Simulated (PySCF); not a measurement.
# NEVPT2(14,10)/STO-3G run of H2O2 (hydrogen peroxide)

Aim: the energy change on altering one bond length of H2O2 (hydrogen peroxide) at NEVPT2(14,10)/STO-3G, from 2 runs. 

The calculation is run with PySCF 2.14.0.

9 further runs of the same task are left out: 9 set aside as unsound or not needed.

**Experimental background.**

Hydrogen peroxide is a twisted chain in which a single O–O bond joins two hydroxyl groups turned out of a common plane. In the gas the O–O bond is 1.4518 ± 0.0006 Å long and the O–H bond 0.962 ± 0.001 Å, with an H–O–O angle of 100.0 ± 0.1° and a dihedral angle of 113.7 ± 0.2° [2]. These are equilibrium parameters, fitted to the rotational constants of HOOH, HOOD and DOOD after coupled-cluster corrections for vibration [2]. They can be compared directly with a computed minimum, though they are not wholly independent of theory.

The measured rotational constants describe the vibrating molecule. For the ground state of HOOH, A, B and C are 301730.35, 26168.41 and 25158.11 MHz, and for DOOD 165084.51, 23328.73 and 22018.50 MHz, all quoted from earlier work [2]. Vibrational averaging places them below the constants of the static equilibrium structure, so a calculation at the minimum should give larger ones.

The two hydroxyl groups can also tunnel through the trans barrier between mirror-image forms, which splits the ground state. In HOOD, studied by submillimetre and far-infrared spectroscopy in a flowing gas of mixed isotopologues at room temperature, the splitting is 173461.54 ± 0.02 MHz [2], or roughly 6 cm⁻¹. The fit includes interaction between the two sublevels and gives each its own constants: A, B and C are 212836.71, 24848.38 and 23397.99 MHz in the lower, and 212665.34, 24812.97 and 23447.92 MHz in the upper, with fit uncertainties below 0.1 MHz [2]. A static calculation has no such splitting; it appears only when the torsional motion is solved on the potential. It also depends strongly on isotope, and in HOOH is roughly twice as large.

The infrared bands belong to H₂O₂ in ices and are doubtful as frequencies of the free molecule. After electron-irradiated water ice had been warmed to 170 K and most of the water had sublimed, the residue showed the asymmetric bend at 1389 cm⁻¹, the symmetric bend at 1454 cm⁻¹ and their combination at 2848 cm⁻¹ [3]. In the crystalline water ice at 12 K the combination band lay at 2851 ± 2 cm⁻¹ and was about 45 cm⁻¹ wide [3]. Hydrogen bonding stiffens the bends, the asymmetric one most, and so puts them well above their gas-phase positions. H₂¹⁸O₂, formed at 10 K in an ice grown from acetylene, ¹⁸O₂ and hydrogen atoms, absorbed at 832 and 1384 cm⁻¹ in reflection–absorption spectra [1]; the lower band is probably the O–O stretch.

Sources

[1] "Formation of complex molecules in translucent clouds: Acetaldehyde, vinyl alcohol, ketene, and ethanol via nonenergetic processing of C2H2 ice" (2020, arXiv:2002.06971)
[2] "Accidental Interaction in the Torsional Spectrum of Singly Deuterated Hydrogen Peroxide HOOD" (2021, arXiv:2105.09186)
[3] "Formation of Hydrogen, Oxygen, and Hydrogen Peroxide in Electron Irradiated Crystalline Water Ice" (2005, arXiv:astro-ph/0511548)

The runs below aren't set against these values.

## (1) The structure to begin with

H2O2: 4 atoms, total charge 0, spin state singlet. As SMILES, `OO`. The coordinates come from a PBE0-D4/def2-TZVP relaxation.

Bond lengths: O1–O2 1.426 Å, O1–H3 0.965 Å, O2–H4 0.965 Å. Angles: O1–O2–H4 101.1°, O2–O1–H3 101.1°.

## (2) A single-point energy at NEVPT2(14,10)/STO-3G

Contents of job.py:

```python
import numpy
from pyscf import gto, scf, mp, mcscf, mrpt

mol = gto.Mole()
mol.atom = 'O -0.486800 -0.581100 0.030600; O 0.048300 0.728400 0.206900; H 0.186400 -1.117000 0.467400; H 0.252100 0.969800 -0.704900'
mol.basis = 'sto-3g'
mol.max_memory = 1860
mol.verbose = 3
mol.build()

hf = mol.RHF()
hf.conv_tol = 1e-10
hf.kernel()
if not hf.converged:
    hf = hf.newton().run(hf.mo_coeff, hf.mo_occ)

pt = mp.MP2(scf.addons.convert_to_uhf(hf)).run()
noons, natorbs = mcscf.addons.make_natural_orbitals(pt)
print('natural occupations', numpy.round(noons[:40], 4))
cas = mcscf.CASSCF(hf, 10, 14)
cas.fix_spin_(ss=0.0)
cas.natorb = True
cas.kernel(natorbs)
e_pt2 = mrpt.NEVPT(cas).kernel()
etot = cas.e_tot + e_pt2
print('Final energy', etot)
```

Started as:

```
OMP_NUM_THREADS=1 python job.py
```

The log of the run:

```text
converged SCF energy = -148.760540624267
E(UMP2) = -148.83673611365  E_corr = -0.0761954893828825
E(SCS-UMP2) = -148.846991466359  E_corr = -0.0864508420915394
natural occupations [2.     2.     1.9989 1.9987 1.9983 1.9973 1.9869 1.9868 1.9695 0.0345
 0.0149 0.0143]
CASSCF energy = -148.865583817287
CASCI E = -148.865583817287  E(CI) = -55.5580800730812  S^2 = 0.0000000
Sr    (-1)',   E = -0.00000000000000
Si    (+1)',   E = -0.00002979798927
Sijrs (0)  ,   E = 0.00000000000000
Sijr  (+1) ,   E = -0.00000000000000
Srsi  (-1) ,   E = -0.00000000000000
Srs   (-2) ,   E = 0.00000000000000
Sij   (+2) ,   E = -0.00003840109844
Sir   (0)' ,   E = -0.00000000000000
Nevpt2 Energy = -0.000068199087709
Final energy -148.86565201637518
```

It took 11 s on 1 thread of Arm Neoverse V1, shared host; peak memory 0.16 GiB.

## (3) The distorted shape at the same level

Contents of start.xyz:

```xyz
4

O     -0.621459    -0.473905    -0.056772
O     -0.086359     0.835595     0.119528
H      0.186400    -1.117000     0.467400
H      0.117441     1.076995    -0.792272
```

Contents of job.py:

```python
import numpy
from pyscf import gto, scf, mp, mcscf, mrpt

mol = gto.Mole()
mol.atom = 'start.xyz'
mol.charge = 0
mol.max_memory = 1860
mol.basis = 'sto-3g'
mol.verbose = 3
mol.build()

calc0 = scf.RHF(mol)
calc0.conv_tol = 1e-10
calc0.kernel()
if not calc0.converged:
    calc0 = calc0.newton().run(calc0.mo_coeff, calc0.mo_occ)

pt = mp.MP2(scf.addons.convert_to_uhf(calc0)).run()
noons, natorbs = mcscf.addons.make_natural_orbitals(pt)
print('natural occupations', numpy.round(noons[:40], 4))
cas = mcscf.CASSCF(calc0, 10, 14)
cas.fix_spin_(ss=0.0)
cas.natorb = True
cas.kernel(natorbs)
e_pt2 = mrpt.NEVPT(cas).kernel()
e_tot = cas.e_tot + e_pt2
print('E(%s) = %.9f' % ('NEVPT2', e_tot))
```

Started as:

```
OMP_NUM_THREADS=1 python job.py
```

The log of the run:

```text
converged SCF energy = -148.741994020572
E(UMP2) = -148.828687848936  E_corr = -0.0866938283637521
E(SCS-UMP2) = -148.8400159431  E_corr = -0.0980219225281567
natural occupations [2.     2.     1.9988 1.9985 1.9981 1.997  1.9867 1.9752 1.9675 0.0363
 0.0271 0.0147]
CASSCF energy = -148.863343502614
CASCI E = -148.863343502614  E(CI) = -54.8819863430714  S^2 = 0.0000000
Sr    (-1)',   E = -0.00000000000000
Si    (+1)',   E = -0.00002605300299
Sijrs (0)  ,   E = 0.00000000000000
Sijr  (+1) ,   E = -0.00000000000000
Srsi  (-1) ,   E = -0.00000000000000
Srs   (-2) ,   E = 0.00000000000000
Sij   (+2) ,   E = -0.00003278762491
Sir   (0)' ,   E = -0.00000000000000
Nevpt2 Energy = -0.000058840627900
E(NEVPT2) = -148.863402343
```

Run time: 11 s. Hardware: 1 thread of Arm Neoverse V1, shared host; peak memory 0.16 GiB.

## (4) Results

Level: NEVPT2(14,10)/STO-3G.

```
                                                         quantity          value
                                        first shape: total energy  -148.86565 Eh
                first shape: dipole moment (Hartree–Fock density)         1.57 D
                 first shape: HOMO energy (Hartree–Fock orbitals)       -9.92 eV
                 first shape: LUMO energy (Hartree–Fock orbitals)       13.16 eV
               first shape: HOMO–LUMO gap (Hartree–Fock orbitals)       23.08 eV
                                    distorted shape: total energy  -148.86340 Eh
            distorted shape: dipole moment (Hartree–Fock density)         1.49 D
             distorted shape: HOMO energy (Hartree–Fock orbitals)       -9.77 eV
             distorted shape: LUMO energy (Hartree–Fock orbitals)       11.98 eV
           distorted shape: HOMO–LUMO gap (Hartree–Fock orbitals)       21.75 eV
energy change with the O1–H3 bond stretched from 0.965 to 1.158 Å       0.061 eV
```

**Reading.** With the O1–H3 bond stretched from 0.965 to 1.158 Å the energy rises by 0.06 eV (1.4 kcal/mol). The first shape isn't relaxed at this level, so the change isn't measured from a minimum. The minimal basis adds a large error of its own. Mulliken charges (distorted shape) of the mean-field density run from -0.20 on O2 to +0.20 on H4; they depend strongly on the basis.
